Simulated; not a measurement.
# SiH4+ (doublet): B2PLYP, RPA-PBE over a scan of the scale of all distances, 6-31G

How well do these functionals follow the top wave-function level for SiH4+ (doublet) over a scan of the scale of all distances?

Program: an electronic-structure code, Gaussian basis. Level of theory: 6-31G, all electrons in the functionals, frozen cores in the correlation of double hybrids and RPA. These are calculated values, not measurements.

To be run: B2PLYP, RPA-PBE, at 0.876; 1.000; 1.100; 1.296; 1.470; 1.752; 1.990; 2.432.

18 further runs of the same task are left out: 15 that didn't finish, 3 set aside as unsound or not needed.

## Step 1: The system

The geometry derives from a PBE0/def2-TZVP stationary point (not a proven minimum). All distances are scaled together.

5 atoms, charge 1, spin multiplicity 2.

Atoms are counted from 1 here; the program's logs count them from 0.

Bond lengths: Si1–H2 1.538 Å, Si1–H3 1.538 Å, Si1–H4 1.538 Å, Si1–H5 1.538 Å. Angles: H2–Si1–H3 90.0°, H2–Si1–H4 90.0°, H2–Si1–H5 180.0°, H3–Si1–H4 180.0°, H3–Si1–H5 90.0°, H4–Si1–H5 90.0°.

Geometry (Å):

```xyz
5
charge 1, multiplicity 2
Si    0.00000    0.00000    0.00000
H    -0.01117    1.09086    1.08378
H    -0.01684   -1.08383    1.09074
H     0.01684    1.08383   -1.09074
H     0.01117   -1.09086   -1.08378
```

No dispersion term is added.

The geometry shown and the zero of energy belong to the point 1.000. The yardstick, FCI, and other wave-function levels (R restricted, U unrestricted, valence and pair active spaces) come from earlier runs.

## Step 2: B2PLYP, 0.876

Contents of in.yaml:

```yaml
crystal:
  periodic: [false, false, false]
  atoms:
    - {symbol: Si, position_ang: [0.000000, 0.000000, 0.000000]}
    - {symbol: H, position_ang: [-0.009781, 0.955593, 0.949391]}
    - {symbol: H, position_ang: [-0.014754, -0.949435, 0.955485]}
    - {symbol: H, position_ang: [0.014754, 0.949435, -0.955485]}
    - {symbol: H, position_ang: [0.009781, -0.955593, -0.949391]}
basis:
  gaussian: {orbitals: 6-31G}
total_charge: 1
magnetization: {spin_polarized: true, initial_magnetization: 1}
hamiltonian: {xc: {name: B2PLYP}}
correlation: {electrons: outside_noble_gas}
```

Command:

```
dft run in.yaml --threads 1 --pin off --events-out ev --progress --plain --max-ram 2393MiB
```

The log of the run:

```text
Functional definition: B2PLYP
  name "B2PLYP"
  cite "Grimme, J. Chem. Phys. 124, 034108 (2006) doi:10.1063/1.2148954"
  cite "Becke, Phys. Rev. A 38, 3098 (1988) doi:10.1103/PhysRevA.38.3098"
  cite "Lee, Yang & Parr, Phys. Rev. B 37, 785 (1988) doi:10.1103/PhysRevB.37.785"
  parameter a = 0.53
  parameter c = 0.27
  exchange = (1 - a)*b88_x + a*exact_x
  correlation = (1 - c)*lyp_c + c*(mp2_os + mp2_ss)
268 factors; integrals over basis functions are off by at most 1.5e-4 eV
mean field evaluation 1: about -7921.5793 eV, gradient 4.4e0 eV
mean field evaluation 2: about -7921.5740 eV, gradient 4.4e0 eV
mean field evaluation 4: about -7921.7599 eV, gradient 3.4e-1 eV
mean field evaluation 8: about -7921.7613 eV, gradient 3.0e-4 eV
mean field -7921.76132109 eV, -291.1193589872 hartree, gradient 2.2e-6 eV, S^2 0.766621; 0 other end points of the search recorded, 0 dependent functions left out
5 core orbitals not correlated: weight in the atoms' cores, before any rotation towards them, 1.000 or more for the frozen orbitals, at most 0.000 for the correlated occupied ones
reference -7921.76143777 eV, -291.1193632754 hartree; 4, 3 occupied and 12, 13 virtual orbitals, 268 factors
second order -1.63778966 eV of doubles, -0.00000000 eV of singles
Total energy: -7922.20364098 eV, -291.1356139436 hartree
```

Wall time 0.3 s (1 thread of AMD EPYC 9R45, shared host).

From the report: ⟨S²⟩ of the determinant 0.767 (pure doublet: 0.75).

## Step 3: B2PLYP, 1.000

Contents of in.yaml:

```yaml
crystal:
  periodic: [false, false, false]
  atoms:
    - {symbol: Si, position_ang: [0.000000, 0.000000, 0.000000]}
    - {symbol: H, position_ang: [-0.011166, 1.090859, 1.083779]}
    - {symbol: H, position_ang: [-0.016843, -1.083830, 1.090736]}
    - {symbol: H, position_ang: [0.016843, 1.083830, -1.090736]}
    - {symbol: H, position_ang: [0.011166, -1.090859, -1.083779]}
basis:
  gaussian: {orbitals: 6-31G}
total_charge: 1
magnetization: {spin_polarized: true, initial_magnetization: 1}
hamiltonian: {xc: {name: B2PLYP}}
correlation: {electrons: outside_noble_gas}
```

Same command.

The log of the run, shortened:

```text
Functional definition: B2PLYP
  name "B2PLYP"
  cite "Grimme, J. Chem. Phys. 124, 034108 (2006) doi:10.1063/1.2148954"
  cite "Becke, Phys. Rev. A 38, 3098 (1988) doi:10.1103/PhysRevA.38.3098"
  cite "Lee, Yang & Parr, Phys. Rev. B 37, 785 (1988) doi:10.1103/PhysRevB.37.785"
[...]
268 factors; integrals over basis functions are off by at most 2.0e-4 eV
[...]
mean field -7923.44480916 eV, -291.1812260328 hartree, gradient 4.0e-6 eV, S^2 0.778791; 0 other end points of the search recorded, 0 dependent functions left out
5 core orbitals not correlated: weight in the atoms' cores, before any rotation towards them, 1.000 or more for the frozen orbitals, at most 0.000 for the correlated occupied ones
reference -7923.44493228 eV, -291.1812305574 hartree; 4, 3 occupied and 12, 13 virtual orbitals, 268 factors
second order -1.81829252 eV of doubles, -0.00000000 eV of singles
Total energy: -7923.93587126 eV, -291.1992722322 hartree
```

It took 0.3 s on 1 thread of AMD EPYC 9R45, shared host.

From the report: ⟨S²⟩ of the determinant 0.779 (pure doublet: 0.75).

## Step 4: B2PLYP, 1.100

Contents of in.yaml:

```yaml
crystal:
  periodic: [false, false, false]
  atoms:
    - {symbol: Si, position_ang: [0.000000, 0.000000, 0.000000]}
    - {symbol: H, position_ang: [-0.012283, 1.199945, 1.192157]}
    - {symbol: H, position_ang: [-0.018527, -1.192212, 1.199810]}
    - {symbol: H, position_ang: [0.018527, 1.192212, -1.199810]}
    - {symbol: H, position_ang: [0.012283, -1.199945, -1.192157]}
basis:
  gaussian: {orbitals: 6-31G}
total_charge: 1
magnetization: {spin_polarized: true, initial_magnetization: 1}
hamiltonian: {xc: {name: B2PLYP}}
correlation: {electrons: outside_noble_gas}
```

Launched as before.

The log of the run, shortened:

```text
Functional definition: B2PLYP
  name "B2PLYP"
  cite "Grimme, J. Chem. Phys. 124, 034108 (2006) doi:10.1063/1.2148954"
  cite "Becke, Phys. Rev. A 38, 3098 (1988) doi:10.1103/PhysRevA.38.3098"
  cite "Lee, Yang & Parr, Phys. Rev. B 37, 785 (1988) doi:10.1103/PhysRevB.37.785"
[...]
268 factors; integrals over basis functions are off by at most 2.1e-4 eV
[...]
mean field -7923.02577059 eV, -291.1658266496 hartree, gradient 8.5e-6 eV, S^2 0.796116; 0 other end points of the search recorded, 0 dependent functions left out
5 core orbitals not correlated: weight in the atoms' cores, before any rotation towards them, 1.000 or more for the frozen orbitals, at most 0.000 for the correlated occupied ones
reference -7923.02589726 eV, -291.1658313045 hartree; 4, 3 occupied and 12, 13 virtual orbitals, 268 factors
second order -2.00435882 eV of doubles, -0.00000000 eV of singles
Total energy: -7923.56707414 eV, -291.1857191880 hartree
```

Wall time 0.3 s (1 thread of AMD EPYC 9R45, shared host).

From the report: ⟨S²⟩ of the determinant 0.796 (pure doublet: 0.75).

From 1.000: +8.5 kcal/mol.

## Step 5: B2PLYP, 1.296

Contents of in.yaml:

```yaml
crystal:
  periodic: [false, false, false]
  atoms:
    - {symbol: Si, position_ang: [0.000000, 0.000000, 0.000000]}
    - {symbol: H, position_ang: [-0.014471, 1.413753, 1.404578]}
    - {symbol: H, position_ang: [-0.021829, -1.404643, 1.413594]}
    - {symbol: H, position_ang: [0.021829, 1.404643, -1.413594]}
    - {symbol: H, position_ang: [0.014471, -1.413753, -1.404578]}
basis:
  gaussian: {orbitals: 6-31G}
total_charge: 1
magnetization: {spin_polarized: true, initial_magnetization: 1}
hamiltonian: {xc: {name: B2PLYP}}
correlation: {electrons: outside_noble_gas}
```

Same command.

The log of the run, shortened:

```text
Functional definition: B2PLYP
  name "B2PLYP"
  cite "Grimme, J. Chem. Phys. 124, 034108 (2006) doi:10.1063/1.2148954"
  cite "Becke, Phys. Rev. A 38, 3098 (1988) doi:10.1103/PhysRevA.38.3098"
  cite "Lee, Yang & Parr, Phys. Rev. B 37, 785 (1988) doi:10.1103/PhysRevB.37.785"
[...]
268 factors; integrals over basis functions are off by at most 2.1e-4 eV
[...]
mean field -7920.52354663 eV, -291.0738716148 hartree, gradient 5.2e-6 eV, S^2 0.870119; 2 other end points of the search recorded, 0 dependent functions left out
5 core orbitals not correlated: weight in the atoms' cores, before any rotation towards them, 1.000 or more for the frozen orbitals, at most 0.000 for the correlated occupied ones
reference -7920.52368561 eV, -291.0738767223 hartree; 4, 3 occupied and 12, 13 virtual orbitals, 268 factors
second order -2.40691942 eV of doubles, -0.00000000 eV of singles
Total energy: -7921.17355385 eV, -291.0977589398 hartree
```

Run time: 0.39 s. Hardware: 1 thread of AMD EPYC 9R45, shared host.

From the report: ⟨S²⟩ of the determinant 0.870 (pure doublet: 0.75).

From 1.000: +63.7 kcal/mol.

## Step 6: B2PLYP, 1.470

Contents of in.yaml:

```yaml
crystal:
  periodic: [false, false, false]
  atoms:
    - {symbol: Si, position_ang: [0.000000, 0.000000, 0.000000]}
    - {symbol: H, position_ang: [-0.016414, 1.603563, 1.593155]}
    - {symbol: H, position_ang: [-0.024759, -1.593229, 1.603382]}
    - {symbol: H, position_ang: [0.024759, 1.593229, -1.603382]}
    - {symbol: H, position_ang: [0.016414, -1.603563, -1.593155]}
basis:
  gaussian: {orbitals: 6-31G}
total_charge: 1
magnetization: {spin_polarized: true, initial_magnetization: 1}
hamiltonian: {xc: {name: B2PLYP}}
correlation: {electrons: outside_noble_gas}
```

The command is unchanged.

The log of the run, shortened:

```text
Functional definition: B2PLYP
  name "B2PLYP"
  cite "Grimme, J. Chem. Phys. 124, 034108 (2006) doi:10.1063/1.2148954"
  cite "Becke, Phys. Rev. A 38, 3098 (1988) doi:10.1103/PhysRevA.38.3098"
  cite "Lee, Yang & Parr, Phys. Rev. B 37, 785 (1988) doi:10.1103/PhysRevB.37.785"
[...]
268 factors; integrals over basis functions are off by at most 1.7e-4 eV
[...]
mean field -7918.36517434 eV, -290.9945528963 hartree, gradient 1.0e-6 eV, S^2 1.681499; 7 other end points of the search recorded, 0 dependent functions left out
5 core orbitals not correlated: weight in the atoms' cores, before any rotation towards them, 1.000 or more for the frozen orbitals, at most 0.000 for the correlated occupied ones
reference -7918.36532163 eV, -290.9945583090 hartree; 4, 3 occupied and 12, 13 virtual orbitals, 268 factors
second order -1.49643747 eV of doubles, -0.00000000 eV of singles
Total energy: -7918.76935974 eV, -291.0094064359 hartree
```

It took 0.69 s on 1 thread of AMD EPYC 9R45, shared host.

From the report: ⟨S²⟩ of the determinant 1.681 (pure doublet: 0.75). The determinant is far from a pure spin state, so its energy mixes those of several spin states (harmless only where they are near-degenerate, as at dissociation).

From 1.000: +119.1 kcal/mol.

## Step 7: B2PLYP, 1.752

Contents of in.yaml:

```yaml
crystal:
  periodic: [false, false, false]
  atoms:
    - {symbol: Si, position_ang: [0.000000, 0.000000, 0.000000]}
    - {symbol: H, position_ang: [-0.019563, 1.911185, 1.898781]}
    - {symbol: H, position_ang: [-0.029509, -1.898869, 1.910970]}
    - {symbol: H, position_ang: [0.029509, 1.898869, -1.910970]}
    - {symbol: H, position_ang: [0.019563, -1.911185, -1.898781]}
basis:
  gaussian: {orbitals: 6-31G}
total_charge: 1
magnetization: {spin_polarized: true, initial_magnetization: 1}
hamiltonian: {xc: {name: B2PLYP}}
correlation: {electrons: outside_noble_gas}
```

Launched as before.

The log of the run, shortened:

```text
Functional definition: B2PLYP
  name "B2PLYP"
  cite "Grimme, J. Chem. Phys. 124, 034108 (2006) doi:10.1063/1.2148954"
  cite "Becke, Phys. Rev. A 38, 3098 (1988) doi:10.1103/PhysRevA.38.3098"
  cite "Lee, Yang & Parr, Phys. Rev. B 37, 785 (1988) doi:10.1103/PhysRevB.37.785"
[...]
268 factors; integrals over basis functions are off by at most 1.3e-4 eV
[...]
mean field -7917.07917131 eV, -290.9472931566 hartree, gradient 2.3e-6 eV, S^2 2.290911; 14 other end points of the search recorded, 0 dependent functions left out
5 core orbitals not correlated: weight in the atoms' cores, before any rotation towards them, 1.000 or more for the frozen orbitals, at most 0.000 for the correlated occupied ones
reference -7917.07933849 eV, -290.9472993003 hartree; 4, 3 occupied and 12, 13 virtual orbitals, 268 factors
second order -0.89999356 eV of doubles, -0.00000000 eV of singles
Total energy: -7917.32233675 eV, -290.9562293218 hartree
```

Run time: 1.9 s. Hardware: 1 thread of AMD EPYC 9R45, shared host.

From the report: ⟨S²⟩ of the determinant 2.291 (pure doublet: 0.75). The determinant is far from a pure spin state, so its energy mixes those of several spin states (harmless only where they are near-degenerate, as at dissociation).

From 1.000: +152.5 kcal/mol.

## Step 8: B2PLYP, 1.990

Contents of in.yaml:

```yaml
crystal:
  periodic: [false, false, false]
  atoms:
    - {symbol: Si, position_ang: [0.000000, 0.000000, 0.000000]}
    - {symbol: H, position_ang: [-0.022220, 2.170810, 2.156721]}
    - {symbol: H, position_ang: [-0.033518, -2.156821, 2.170565]}
    - {symbol: H, position_ang: [0.033518, 2.156821, -2.170565]}
    - {symbol: H, position_ang: [0.022220, -2.170810, -2.156721]}
basis:
  gaussian: {orbitals: 6-31G}
total_charge: 1
magnetization: {spin_polarized: true, initial_magnetization: 1}
hamiltonian: {xc: {name: B2PLYP}}
correlation: {electrons: outside_noble_gas}
```

Same command.

The log of the run, shortened:

```text
Functional definition: B2PLYP
  name "B2PLYP"
  cite "Grimme, J. Chem. Phys. 124, 034108 (2006) doi:10.1063/1.2148954"
  cite "Becke, Phys. Rev. A 38, 3098 (1988) doi:10.1103/PhysRevA.38.3098"
  cite "Lee, Yang & Parr, Phys. Rev. B 37, 785 (1988) doi:10.1103/PhysRevB.37.785"
[...]
268 factors; integrals over basis functions are off by at most 2.3e-4 eV
[...]
mean field -7916.59727113 eV, -290.9295836517 hartree, gradient 6.2e-7 eV, S^2 2.546105; 13 other end points of the search recorded, 0 dependent functions left out
5 core orbitals not correlated: weight in the atoms' cores, before any rotation towards them, 1.000 or more for the frozen orbitals, at most 0.000 for the correlated occupied ones
reference -7916.59746523 eV, -290.9295907846 hartree; 4, 3 occupied and 12, 13 virtual orbitals, 268 factors
second order -0.73294993 eV of doubles, -0.00000000 eV of singles
Total energy: -7916.79536171 eV, -290.9368633461 hartree
```

It took 2.5 s on 1 thread of AMD EPYC 9R45, shared host.

From the report: ⟨S²⟩ of the determinant 2.546 (pure doublet: 0.75). The determinant is far from a pure spin state, so its energy mixes those of several spin states (harmless only where they are near-degenerate, as at dissociation).

From 1.000: +164.7 kcal/mol.

## Step 9: B2PLYP, 2.432

Contents of in.yaml:

```yaml
crystal:
  periodic: [false, false, false]
  atoms:
    - {symbol: Si, position_ang: [0.000000, 0.000000, 0.000000]}
    - {symbol: H, position_ang: [-0.027156, 2.652969, 2.635751]}
    - {symbol: H, position_ang: [-0.040962, -2.635873, 2.652670]}
    - {symbol: H, position_ang: [0.040962, 2.635873, -2.652670]}
    - {symbol: H, position_ang: [0.027156, -2.652969, -2.635751]}
basis:
  gaussian: {orbitals: 6-31G}
total_charge: 1
magnetization: {spin_polarized: true, initial_magnetization: 1}
hamiltonian: {xc: {name: B2PLYP}}
correlation: {electrons: outside_noble_gas}
```

Same command.

The log of the run, shortened:

```text
Functional definition: B2PLYP
  name "B2PLYP"
  cite "Grimme, J. Chem. Phys. 124, 034108 (2006) doi:10.1063/1.2148954"
  cite "Becke, Phys. Rev. A 38, 3098 (1988) doi:10.1103/PhysRevA.38.3098"
  cite "Lee, Yang & Parr, Phys. Rev. B 37, 785 (1988) doi:10.1103/PhysRevB.37.785"
[...]
272 factors; integrals over basis functions are off by at most 1.8e-4 eV
[...]
mean field -7916.22700193 eV, -290.9159765095 hartree, gradient 6.7e-6 eV, S^2 2.712035; 19 other end points of the search recorded, 0 dependent functions left out
5 core orbitals not correlated: weight in the atoms' cores, before any rotation towards them, 1.000 or more for the frozen orbitals, at most 0.000 for the correlated occupied ones
reference -7916.22724322 eV, -290.9159853768 hartree; 4, 3 occupied and 12, 13 virtual orbitals, 272 factors
second order -0.65627622 eV of doubles, -0.00000000 eV of singles
Total energy: -7916.40443780 eV, -290.9224971575 hartree
```

Run time: 6 s. Hardware: 1 thread of AMD EPYC 9R45, shared host.

From the report: ⟨S²⟩ of the determinant 2.712 (pure doublet: 0.75). The determinant is far from a pure spin state, so its energy mixes those of several spin states (harmless only where they are near-degenerate, as at dissociation).

From 1.000: +173.7 kcal/mol.

## Step 10: RPA-PBE, 0.876

Contents of in.yaml:

```yaml
crystal:
  periodic: [false, false, false]
  atoms:
    - {symbol: Si, position_ang: [0.000000, 0.000000, 0.000000]}
    - {symbol: H, position_ang: [-0.009781, 0.955593, 0.949391]}
    - {symbol: H, position_ang: [-0.014754, -0.949435, 0.955485]}
    - {symbol: H, position_ang: [0.014754, 0.949435, -0.955485]}
    - {symbol: H, position_ang: [0.009781, -0.955593, -0.949391]}
basis:
  gaussian: {orbitals: 6-31G}
total_charge: 1
magnetization: {spin_polarized: true, initial_magnetization: 1}
hamiltonian: {xc: {name: PBE}}
correlation: {method: rpa, electrons: outside_noble_gas}
```

Launched as before.

The log of the run, shortened:

```text
Functional definition: PBE
  name "PBE"
  cite "Perdew, Burke & Ernzerhof, Phys. Rev. Lett. 77, 3865 (1996) doi:10.1103/PhysRevLett.77.3865"
  parent pbe
[...]
268 factors; integrals over basis functions are off by at most 1.5e-4 eV
[...]
mean field -7922.18296858 eV, -291.1348542468 hartree, gradient 3.6e-6 eV, S^2 0.754813; 4 other end points of the search recorded, 0 dependent functions left out
5 core orbitals not correlated: weight in the atoms' cores, before any rotation towards them, 1.000 or more for the frozen orbitals, at most 0.000 for the correlated occupied ones
reference -7909.14153119 eV, -290.6555902625 hartree; 4, 3 occupied and 12, 13 virtual orbitals, 268 factors
Total energy: -7912.53458650 eV, -290.7802827452 hartree
```

It took 0.6 s on 1 thread of AMD EPYC 9R45, shared host.

From the report: ⟨S²⟩ of the determinant 0.755 (pure doublet: 0.75).

## Step 11: RPA-PBE, 1.000

Contents of in.yaml:

```yaml
crystal:
  periodic: [false, false, false]
  atoms:
    - {symbol: Si, position_ang: [0.000000, 0.000000, 0.000000]}
    - {symbol: H, position_ang: [-0.011166, 1.090859, 1.083779]}
    - {symbol: H, position_ang: [-0.016843, -1.083830, 1.090736]}
    - {symbol: H, position_ang: [0.016843, 1.083830, -1.090736]}
    - {symbol: H, position_ang: [0.011166, -1.090859, -1.083779]}
basis:
  gaussian: {orbitals: 6-31G}
total_charge: 1
magnetization: {spin_polarized: true, initial_magnetization: 1}
hamiltonian: {xc: {name: PBE}}
correlation: {method: rpa, electrons: outside_noble_gas}
```

Launched as before.

The log of the run, shortened:

```text
Functional definition: PBE
  name "PBE"
  cite "Perdew, Burke & Ernzerhof, Phys. Rev. Lett. 77, 3865 (1996) doi:10.1103/PhysRevLett.77.3865"
  parent pbe
[...]
268 factors; integrals over basis functions are off by at most 2.0e-4 eV
[...]
mean field -7924.07789717 eV, -291.2044915880 hartree, gradient 4.6e-6 eV, S^2 0.758076; 4 other end points of the search recorded, 0 dependent functions left out
5 core orbitals not correlated: weight in the atoms' cores, before any rotation towards them, 1.000 or more for the frozen orbitals, at most 0.000 for the correlated occupied ones
reference -7910.76005566 eV, -290.7150699399 hartree; 4, 3 occupied and 12, 13 virtual orbitals, 268 factors
Total energy: -7914.51249537 eV, -290.8529695557 hartree
```

It took 0.57 s on 1 thread of AMD EPYC 9R45, shared host.

From the report: ⟨S²⟩ of the determinant 0.758 (pure doublet: 0.75).

## Step 12: RPA-PBE, 1.100

Contents of in.yaml:

```yaml
crystal:
  periodic: [false, false, false]
  atoms:
    - {symbol: Si, position_ang: [0.000000, 0.000000, 0.000000]}
    - {symbol: H, position_ang: [-0.012283, 1.199945, 1.192157]}
    - {symbol: H, position_ang: [-0.018527, -1.192212, 1.199810]}
    - {symbol: H, position_ang: [0.018527, 1.192212, -1.199810]}
    - {symbol: H, position_ang: [0.012283, -1.199945, -1.192157]}
basis:
  gaussian: {orbitals: 6-31G}
total_charge: 1
magnetization: {spin_polarized: true, initial_magnetization: 1}
hamiltonian: {xc: {name: PBE}}
correlation: {method: rpa, electrons: outside_noble_gas}
```

Same command.

The log of the run, shortened:

```text
Functional definition: PBE
  name "PBE"
  cite "Perdew, Burke & Ernzerhof, Phys. Rev. Lett. 77, 3865 (1996) doi:10.1103/PhysRevLett.77.3865"
  parent pbe
[...]
268 factors; integrals over basis functions are off by at most 2.1e-4 eV
[...]
mean field -7923.83675008 eV, -291.1956295961 hartree, gradient 4.2e-6 eV, S^2 0.762330; 4 other end points of the search recorded, 0 dependent functions left out
5 core orbitals not correlated: weight in the atoms' cores, before any rotation towards them, 1.000 or more for the frozen orbitals, at most 0.000 for the correlated occupied ones
reference -7910.22597274 eV, -290.6954427546 hartree; 4, 3 occupied and 12, 13 virtual orbitals, 268 factors
Total energy: -7914.36248665 eV, -290.8474568369 hartree
```

Wall time 0.63 s (1 thread of AMD EPYC 9R45, shared host).

From the report: ⟨S²⟩ of the determinant 0.762 (pure doublet: 0.75).

From 1.000: +3.5 kcal/mol.

## Step 13: RPA-PBE, 1.296

Contents of in.yaml:

```yaml
crystal:
  periodic: [false, false, false]
  atoms:
    - {symbol: Si, position_ang: [0.000000, 0.000000, 0.000000]}
    - {symbol: H, position_ang: [-0.014471, 1.413753, 1.404578]}
    - {symbol: H, position_ang: [-0.021829, -1.404643, 1.413594]}
    - {symbol: H, position_ang: [0.021829, 1.404643, -1.413594]}
    - {symbol: H, position_ang: [0.014471, -1.413753, -1.404578]}
basis:
  gaussian: {orbitals: 6-31G}
total_charge: 1
magnetization: {spin_polarized: true, initial_magnetization: 1}
hamiltonian: {xc: {name: PBE}}
correlation: {method: rpa, electrons: outside_noble_gas}
```

Launched as before.

The log of the run, shortened:

```text
Functional definition: PBE
  name "PBE"
  cite "Perdew, Burke & Ernzerhof, Phys. Rev. Lett. 77, 3865 (1996) doi:10.1103/PhysRevLett.77.3865"
  parent pbe
[...]
268 factors; integrals over basis functions are off by at most 2.1e-4 eV
[...]
mean field -7921.67271077 eV, -291.1161026181 hartree, gradient 1.2e-6 eV, S^2 0.778346; 3 other end points of the search recorded, 0 dependent functions left out
5 core orbitals not correlated: weight in the atoms' cores, before any rotation towards them, 1.000 or more for the frozen orbitals, at most 0.000 for the correlated occupied ones
reference -7907.38526529 eV, -290.5910486811 hartree; 4, 3 occupied and 12, 13 virtual orbitals, 268 factors
Total energy: -7912.46507396 eV, -290.7777282065 hartree
```

It took 2.4 s on 1 thread of AMD EPYC 9R45, shared host.

From the report: ⟨S²⟩ of the determinant 0.778 (pure doublet: 0.75).

From 1.000: +47.2 kcal/mol.

(Part 1 of 2 ends here.)
